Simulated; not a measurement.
**Data sheet: BN (DFT)**

BN (zinc blende, F-43m), a = 3.596 Å, b = 3.596 Å, c = 3.596 Å, α = 90.00°, β = 90.00°, γ = 90.00°; the cell used has 2 atoms.

Space group F-43m (No. 216), zinc blende; conventional cell a = b = c = 3.596 Å, α = β = γ = 90.00°.

Method: the unnamed program at the HSE06 level (PAW). Geometry: relaxed at this level of theory. Other levels are named where they apply.

### Cell and energy

| Quantity | Result |
|---|---|
| Volume per atom | 5.81 Å³ |
| Density | 3.55 g/cm³ |

### Electronic structure

| Quantity | Value |
|---|---|
| Band gap | 5.80 eV (indirect) |
| Valence-band maximum | at Γ |
| Conduction-band minimum | at X (3 equivalent valleys) |
| Smallest direct gap on the standard path | 10.65 eV |

### Mechanics

| Property | Result |
|---|---|
| Bulk modulus (Birch–Murnaghan fit) | 403 GPa |
| Pressure derivative B′ | 3.6 |

### Charges

| Quantity | Value |
|---|---|
| Bader charges | B +2.24, N -2.24 e |

Measured values beside these (the calculation is for a static lattice, so differences also hold thermal and zero-point effects unless the basis says static lattice):

| quantity | measured | HSE06 | basis and source |
|---|---|---|---|
| gap (eV) | 6.20 | 5.80 | room temperature; 300 K; as given in arXiv:1206.3780 |
| a (Å) | 3.593 | 3.596 | static lattice; 0 K; corrected for zero-point motion; as given in Tamar Goldzak, Xiao Wang, Hong-Zhou Ye et al., The Journal of Chemical Physics (2022), arXiv:2208.04865 |
| B₀ (GPa) | 410 | 403 | static lattice; 0 K; 0 K value with the zero-point phonon effect removed; as given in Daniel Mejia-Rodriguez, S. B. Trickey, Physical review. B. (2018), arXiv:1807.09216 |

The HSE06 relaxation kept the symmetry of its start. The hybrid was solved on a coarse mesh, the path and, where they were found, the r²SCAN edge points; its band edges are the extreme levels among these.

Potentials: the earlier of the program's two PAW sets. The files were generated under PBE; for other functionals the program regenerates the frozen cores, and for LDA and PBEsol the local potential too.
